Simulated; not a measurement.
System: rock-salt RbI. Method: LDA (plane waves, PAW).

Settings: plane-wave cutoff 520 eV, 8×8×8 k mesh, Fermi–Dirac smearing 0.01 eV, scalar-relativistic PAW data made under PBE.

Equation-of-state points:

```
V (Å³/atom)  E − E_lowest (meV/atom)
-----------  -----------------------
42.027                          9.13
42.922                          4.04
43.816                          1.08
44.710                          0.00
45.604                          0.58
46.499                          2.63
47.393                          5.98
```

What bulk modulus B0 and pressure derivative B′ does a third-order Birch–Murnaghan fit give?

V0 = 44.829 Å³/atom, B0 = 14.7 GPa, B′ = 5.1 (fit to the energies at full precision).

Measured, for comparison: bulk modulus 13.1 GPa (4 K, not corrected to a static lattice; as tabulated in Doll and Stoll (1998), arXiv:cond-mat/9801031); equilibrium volume per atom 47.89 Å³/atom (low temperature, not corrected to a static lattice; as tabulated in Doll and Stoll (1998), arXiv:cond-mat/9801031). Computed less measured: bulk modulus +12 %, equilibrium volume per atom -6.4 %.

Spin–orbit coupling is not included.

Computed values are for the static lattice.

It cost roughly 40 core-seconds of CPU time.
